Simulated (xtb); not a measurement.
xtb input (GFN2-xTB):

```bash
xtb mol.xyz --gfn 2 --ohess tight --chrg -1 --uhf 1
```
mol.xyz:
```
3

O      0.02219605     0.40488752    -0.02960682
H     -0.79206173    -0.16027826     0.00264693
H      0.75241138    -0.17211905     0.03768625
```

Output:

```
-----------------------------------------------------------
     |                   =====================                   |
     |                           x T B                           |
     |                   =====================                   |
     |                         S. Grimme                         |
     |          Mulliken Center for Theoretical Chemistry        |
     |                    University of Bonn                     |
      -----------------------------------------------------------

   xtb is free software: you can redistribute it and/or modify it under
   the terms of the GNU Lesser General Public License as published by
   the Free Software Foundation, either version 3 of the License, or
   (at your option) any later version.

   xtb is distributed in the hope that it will be useful,
   but WITHOUT ANY WARRANTY; without even the implied warranty of
   MERCHANTABILITY or FITNESS FOR A PARTICULAR PURPOSE.  See the
   GNU Lesser General Public License for more details.

   Cite this work as:
   * C. Bannwarth, E. Caldeweyher, S. Ehlert, A. Hansen, P. Pracht,
     J. Seibert, S. Spicher, S. Grimme, WIREs Comput. Mol. Sci., 2020, 11,
     e01493. DOI: 10.1002/wcms.1493

   for GFN2-xTB:
   * C. Bannwarth, S. Ehlert and S. Grimme., J. Chem. Theory Comput., 2019,
     15, 1652-1671. DOI: 10.1021/acs.jctc.8b01176
   for GFN1-xTB:
   * S. Grimme, C. Bannwarth, P. Shushkov, J. Chem. Theory Comput., 2017,
     13, 1989-2009. DOI: 10.1021/acs.jctc.7b00118
   for GFN0-xTB:
   * P. Pracht, E. Caldeweyher, S. Ehlert, S. Grimme, ChemRxiv, 2019, preprint.
     DOI: 10.26434/chemrxiv.8326202.v1
   for GFN-FF:
   * S. Spicher and S. Grimme, Angew. Chem. Int. Ed., 2020, 59, 15665-15673.
     DOI: 10.1002/anie.202004239

   for ALPB and GBSA implicit solvation:
   * S. Ehlert, M. Stahn, S. Spicher, S. Grimme, J. Chem. Theory Comput.,
     2021, 17, 4250-4261. DOI: 10.1021/acs.jctc.1c00471

   for ddCOSMO and CPCM-X implicit solvation:
   * M. Stahn, S. Ehlert, S. Grimme, J. Phys. Chem. A,
     2023, XX, XXXX-XXXX. DOI: 10.1021/acs.jpca.3c04382

   for DFT-D4:
   * E. Caldeweyher, C. Bannwarth and S. Grimme, J. Chem. Phys., 2017,
     147, 034112. DOI: 10.1063/1.4993215
   * E. Caldeweyher, S. Ehlert, A. Hansen, H. Neugebauer, S. Spicher,
     C. Bannwarth and S. Grimme, J. Chem. Phys., 2019, 150, 154122.
     DOI: 10.1063/1.5090222
   * E. Caldeweyher, J.-M. Mewes, S. Ehlert and S. Grimme, Phys. Chem. Chem. Phys.
     2020, 22, 8499-8512. DOI: 10.1039/D0CP00502A

   for sTDA-xTB:
   * S. Grimme and C. Bannwarth, J. Chem. Phys., 2016, 145, 054103.
     DOI: 10.1063/1.4959605

   in the mass-spec context:
   * V. Asgeirsson, C. Bauer and S. Grimme, Chem. Sci., 2017, 8, 4879.
[...]
     1   8 O    1.457 --     3 H    0.968     2 H    0.489
     2   1 H    0.494 --     1 O    0.489
     3   1 H    0.974 --     1 O    0.968
 ---------------------------------------------------------------------------

Topologies differ in total number of bonds
Writing topology from bond orders to xtbtopo.mol

molecular dipole:
                 x           y           z       tot (Debye)
 q only:        0.707      -0.649       0.062
   full:        0.777      -0.886       0.085       3.003
molecular quadrupole (traceless):
                xx          xy          yy          xz          yz          zz
 q only:       -1.809      -2.538      -0.214       0.153       0.133       2.022
  q+dip:       -1.291      -2.576      -0.679       0.170       0.165       1.970
   full:       -1.246      -2.715      -0.506       0.188       0.127       1.752

           -------------------------------------------------
          |                Geometry Summary                 |
           -------------------------------------------------

      molecular mass/u    :       18.0152864
   center of mass at/Å    :        0.3493874       0.5718650      -0.0372324
  moments of inertia/u·Å² :        0.8598774E+00   0.3942244E+01   0.4802122E+01
rotational constants/cm⁻¹ :        0.1960469E+02   0.4276151E+01   0.3510455E+01

           -------------------------------------------------
          |               Frequency Printout                |
           -------------------------------------------------
Molecule has the following symmetry elements: (sigma)
It seems to be the Cs point group
 projected vibrational frequencies (cm⁻¹)
eigval :       -0.00    -0.00    -0.00     0.00     0.00     0.00
eigval :      451.26   707.73  3667.75
 reduced masses (amu)
   1: 13.79   2: 11.32   3:  6.58   4: 14.25   5:  1.56   6:  1.03   7:  2.47   8:  1.13
   9:  1.90
 IR intensities (km·mol⁻¹)
   1: 38.06   2: 35.97   3:198.07   4: 13.90   5:155.90   6: 83.81   7: 12.16   8:182.19
   9: 70.40
 Raman intensities (Ä⁴*amu⁻¹)
   1:  0.00   2:  0.00   3:  0.00   4:  0.00   5:  0.00   6:  0.00   7:  0.00   8:  0.00
   9:  0.00
 output can be read by thermo (or use thermo option).
 writing <g98.out> molden fake output.
 recommended (thermochemical) frequency scaling factor: 1.0
           -------------------------------------------------
          |             Thermodynamic Functions             |
           -------------------------------------------------

cs  symmetry found (for desy threshold:  0.10E+00) used in thermo

          ...................................................
          :                      SETUP                      :
          :.................................................:
          :  # frequencies                           3      :
          :  # imaginary freq.                       0      :
          :  linear?                             false      :
          :  only rotor calc.                    false      :
          :  symmetry                               cs      :
          :  rotational number                       1      :
          :  scaling factor                  1.0000000      :
          :  rotor cutoff                   50.0000000 cm⁻¹ :
          :  imag. cutoff                  -20.0000000 cm⁻¹ :
          :.................................................:

    mode    ω/cm⁻¹     T·S(HO)/kcal·mol⁻¹    T·S(FR)/kcal·mol⁻¹   T·S(vib)
   ------------------------------------------------------------------------
   ------------------------------------------------------------------------

   temp. (K)  partition function   enthalpy   heat capacity  entropy
                                   cal/mol     cal/K/mol   cal/K/mol   J/K/mol
 298.15  VIB   1.17                  233.646      2.173      1.089
         ROT   308.                  888.752      2.981     14.369
         INT   359.                 1122.399      5.153     15.459
         TR   0.740E+26             1481.254      4.968     34.593
         TOT                        2603.6525    10.1216    50.0520   209.4175

       T/K    H(0)-H(T)+PV         H(T)/Eh          T*S/Eh         G(T)/Eh
   ------------------------------------------------------------------------
    298.15    0.414918E-02    0.151453E-01    0.237813E-01   -0.863598E-02
   ------------------------------------------------------------------------

         :::::::::::::::::::::::::::::::::::::::::::::::::::::
         ::                  THERMODYNAMIC                  ::
         :::::::::::::::::::::::::::::::::::::::::::::::::::::
         :: total free energy          -5.136241358389 Eh   ::
         ::.................................................::
         :: total energy               -5.127605377613 Eh   ::
         :: zero point energy           0.010996145340 Eh   ::
         :: G(RRHO) w/o ZPVE           -0.019632126116 Eh   ::
         :: G(RRHO) contrib.           -0.008635980776 Eh   ::
         :::::::::::::::::::::::::::::::::::::::::::::::::::::

optimized geometry written to: xtbopt.xyz

           -------------------------------------------------
          | TOTAL ENERGY               -5.127605377613 Eh   |
          | TOTAL ENTHALPY             -5.112460047941 Eh   |
          | TOTAL FREE ENERGY          -5.136241358389 Eh   |
          | GRADIENT NORM               0.000049428204 Eh/α |
          | HOMO-LUMO GAP              14.006078173600 eV   |
           -------------------------------------------------

------------------------------------------------------------------------
------------------------------------------------------------------------
Note: The following floating-point exceptions are signalling: IEEE_UNDERFLOW_FLAG IEEE_DENORMAL
normal termination of xtb
 total:
 SCF:
 ANC optimizer:
 analytical hessian:
```
